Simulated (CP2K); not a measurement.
# PM3 run of C2H3FO (acetyl fluoride)

What is the vertical singlet–triplet gap of C2H3FO (acetyl fluoride) at PM3? 

The calculation is run with CP2K 2026.2.

**Measured values to compare with.**

NIST CCCBDB quotes, for the gas: dipole moment 2.96 D.

The results are compared with them further down.

### Step 1. The molecule

C2H3FO: 7 atoms, total charge 0, spin state singlet. SMILES: `CC(=O)F`. Geometry: relaxed at PBE0-D4/def2-TZVP.

Bond lengths: C1–C2 1.488 Å, C2–O3 1.179 Å, C2–F4 1.351 Å, C1–H5 1.087 Å, C1–H6 1.092 Å, C1–H7 1.092 Å. Angles: C1–C2–O3 129.2°, C1–C2–F4 110.5°, O3–C2–F4 120.2°, C2–C1–H5 109.9°, C2–C1–H6 109.4°, C2–C1–H7 109.4°, H5–C1–H6 110.4°, H5–C1–H7 110.4°, H6–C1–H7 107.3°.

### Step 2. The energy at PM3

File calc.inp:

```
&GLOBAL
  PROJECT calc
  RUN_TYPE ENERGY
  PRINT_LEVEL MEDIUM
&END

&FORCE_EVAL
  METHOD QUICKSTEP
  &DFT
    &QS
      METHOD PM3
      EPS_DEFAULT 1.0E-10
      &SE
        &COULOMB
          CUTOFF [angstrom] 50
          RC_RANGE [angstrom] 0
        &END
        &EXCHANGE
          CUTOFF [angstrom] 50
          RC_RANGE [angstrom] 0
        &END
      &END
    &END
    &POISSON
      PERIODIC NONE
      POISSON_SOLVER ANALYTIC
    &END
    &SCF
      SCF_GUESS ATOMIC
      EPS_SCF 1.0E-07
      MAX_SCF 150
      ADDED_MOS 2
      &DIAGONALIZATION
        ALGORITHM STANDARD
      &END
      &MIXING
        METHOD DIRECT_P_MIXING
        ALPHA 0.4
      &END
    &END
    &PRINT
      &MOMENTS
        PERIODIC F
        REFERENCE COM
        MAX_MOMENT 1
      &END
      &MO ON
        ENERGIES T
        OCCUPATION_NUMBERS T
        NDIGITS 6
        &EACH
          QS_SCF 0
        &END
        ADD_LAST NUMERIC
      &END
      &HIRSHFELD OFF
      &END
    &END
  &END
  &SUBSYS
    &CELL
      ABC 13 11.7 13.2
      PERIODIC NONE
    &END
    &COORD
      C      7.312690     5.775415     7.180010
      C      6.132490     5.726015     6.275790
      O      4.991970     5.594675     6.544600
      F      6.516690     5.857995     4.986970
      H      6.992700     5.668465     8.213030
      H      8.008030     4.977225     6.913200
      H      7.837090     6.722775     7.040980
    &END
  &END
&END
```

On the command line:

```console
$ OMP_NUM_THREADS=1 cp2k.psmp -i calc.inp -o calc.out
```

The program printed:

```text
CP2K| version string:                                       CP2K version 2026.2
[...]
 GLOBAL| Method name                                                        CP2K
[...]
 GLOBAL| Run type                                                         ENERGY
[...]
                             - Atoms:                                          7
[...]
                             - Spherical basis functions:                     19
[...]
 Number of electrons:                                                         24
[...]
     1 P_Mix/Diag. 0.40E+00    0.0     0.76753262       -32.1219786721 -3.21E+01
[...]
    17 DIIS/Diag.  0.41E-07    0.0     0.00000005       -37.3990458102 -1.42E-13
  *** SCF run converged in    17 steps ***
  Core-core repulsion energy [eV]:                           1497.81289938628447
  Core Hamiltonian energy [eV]:                             -1680.22176016365006
  Two-electron integral energy [eV]:                        -1670.54186126744685
  Electronic energy [eV]:                                   -2515.49269079737360
  Total energy [eV]:                                        -1017.67979141108901
  Atomic reference energy [eV]:                              1013.54009435684043
  Heat of formation [kcal/mol]:                               -95.46368949264107
[...]
 SE_DIPOLE| Moment [Debye]         -2.26503592      -0.13196060      -1.22686011
 SE_DIPOLE| Derivative [a.u.]       0.00000000       0.00000000       0.00000000
 ENERGY| Total FORCE_EVAL ( QS ) energy [hartree]            -37.399045810229524
[...]
```

Run time: 0.28 s. Hardware: 1 thread of Arm Neoverse V1, shared host.

### Step 3. The triplet

File gas.inp:

```
&GLOBAL
 PROJECT gas
 RUN_TYPE ENERGY
 PRINT_LEVEL MEDIUM
&END GLOBAL

&FORCE_EVAL
 METHOD QUICKSTEP
 &DFT
  CHARGE 0
  MULTIPLICITY 3
  UKS T
  &QS
   METHOD PM3
   EPS_DEFAULT 1.0E-10
   &SE
    &COULOMB
     CUTOFF [angstrom] 50
     RC_RANGE [angstrom] 0
    &END COULOMB
    &EXCHANGE
     CUTOFF [angstrom] 50
     RC_RANGE [angstrom] 0
    &END EXCHANGE
   &END SE
  &END QS
  &POISSON
   PERIODIC NONE
   POISSON_SOLVER ANALYTIC
  &END POISSON
  &SCF
   SCF_GUESS ATOMIC
   EPS_SCF 1.0E-07
   MAX_SCF 150
   ADDED_MOS 2
   &DIAGONALIZATION
    ALGORITHM STANDARD
   &END DIAGONALIZATION
   &MIXING
    METHOD DIRECT_P_MIXING
    ALPHA 0.4
   &END MIXING
  &END SCF
  &PRINT
   &MOMENTS
    PERIODIC F
    REFERENCE COM
    MAX_MOMENT 1
   &END MOMENTS
   &MO ON
    ENERGIES T
    OCCUPATION_NUMBERS T
    NDIGITS 6
    &EACH
     QS_SCF 0
    &END EACH
    ADD_LAST NUMERIC
   &END MO
   &HIRSHFELD OFF
   &END HIRSHFELD
  &END PRINT
 &END DFT
 &SUBSYS
  &CELL
   ABC [angstrom] 13 11.7 13.2
   PERIODIC NONE
  &END CELL
  &COORD
   C      7.312690     5.775415     7.180010
   C      6.132490     5.726015     6.275790
   O      4.991970     5.594675     6.544600
   F      6.516690     5.857995     4.986970
   H      6.992700     5.668465     8.213030
   H      8.008030     4.977225     6.913200
   H      7.837090     6.722775     7.040980
  &END COORD
 &END SUBSYS
&END FORCE_EVAL
```

On the command line:

```console
$ OMP_NUM_THREADS=1 cp2k.psmp gas.inp > gas.out
```

The program printed:

```text
CP2K| version string:                                       CP2K version 2026.2
[...]
 GLOBAL| Method name                                                        CP2K
[...]
 GLOBAL| Run type                                                         ENERGY
[...]
                             - Atoms:                                          7
[...]
                             - Spherical basis functions:                     19
[...]
 Number of electrons:                                                         13
[...]
     1 P_Mix/Diag. 0.40E+00    0.0     0.45243576       -32.1219786721 -3.21E+01
[...]
   125 DIIS/Diag.  0.32E-07    0.0     0.00000005       -37.2060766810 -6.39E-14
  *** SCF run converged in   125 steps ***
  Core-core repulsion energy [eV]:                           1497.81289938628447
  Core Hamiltonian energy [eV]:                             -1666.76179141902549
  Two-electron integral energy [eV]:                        -1686.95988466169615
  Electronic energy [eV]:                                   -2510.24173374987322
  Total energy [eV]:                                        -1012.42883436358898
  Atomic reference energy [eV]:                              1013.54009435684043
  Heat of formation [kcal/mol]:                                25.62626625841456
[...]
 SE_DIPOLE| Moment [Debye]          0.37118964       0.13288178      -1.31706733
 SE_DIPOLE| Derivative [a.u.]       0.00000000       0.00000000       0.00000000
 ENERGY| Total FORCE_EVAL ( QS ) energy [hartree]            -37.206076681015801
[...]
```

It took 0.54 s on 1 thread of Arm Neoverse V1, shared host.

### Step 4. Results

At PM3:

| quantity | value |
| --- | --- |
| singlet: total energy | -37.39905 Eh |
| singlet: dipole moment | 2.58 D |
| singlet: HOMO energy | -12.11 eV |
| singlet: LUMO energy | 0.49 eV |
| singlet: HOMO–LUMO gap | 12.60 eV |
| singlet: heat of formation | -95.5 kcal/mol |
| triplet: total energy | -37.20608 Eh |
| triplet: dipole moment | 1.37 D |
| triplet: HOMO energy (highest over α and β) | -6.51 eV |
| triplet: LUMO energy (lowest over α and β) | -3.20 eV |
| triplet: heat of formation | 25.6 kcal/mol |
| vertical energy of the triplet above the singlet | 5.251 eV |

In words: At this shape the triplet lies 5.25 eV (121 kcal/mol) above the singlet. Mulliken charges (singlet) run from -0.29 on O3 to +0.37 on C2. Experiment gives 2.96 D for the dipole moment (NIST CCCBDB), so the computed value is 0.38 D (13 %) too low. Mulliken charges (triplet) run from -0.29 on C1 to +0.24 on C2.
